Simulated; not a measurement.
According to DFT-r²SCAN with PAW potentials, WS2 in the hexagonal phase (P6_3/mmc; W on 2c, S on 4f) relaxes to a = 3.182 Å, c = 13.066 Å. W has 6 nearest neighbours from 2.41 Å (trigonal prismatic); S has 3 nearest neighbours from 2.41 Å (trigonal pyramidal). Its formation energy from the elements is -910 meV/atom, with no fitted shifts.

The Kohn–Sham gap is 1.37 eV (indirect). The valence maximum lies at Γ and the conduction minimum on the K–Γ line, 48 % of the way from K (6 equivalent valleys).

Measured, for comparison: gap (eV) 1.35 [bulk 2H; room temperature; as given in Carlos M. O. Bastos, Rafael Besse, Juarez L. F. Da Silva et al., Physical Review Materials (2019), arXiv:1903.08112] against 1.37 (no spin–orbit coupling); a (Å) 3.153 [room temperature; 300 K; as given in arXiv:1605.07067] against 3.182; c (Å) 12.323 [room temperature; 300 K; as given in arXiv:1605.07067] against 13.066. The calculation is for a static lattice.

The cell was relaxed with r²SCAN under the symmetry of its start. No spin polarisation was allowed. A crystal of weakly bound layers computed without a dispersion correction: the cell and the soft elastic constants depend strongly on that. The references are the lowest solids computed at this level, not always the standard phases. Spin–orbit coupling is left out wherever it is not named.

Potentials: the later of the program's two PAW sets.
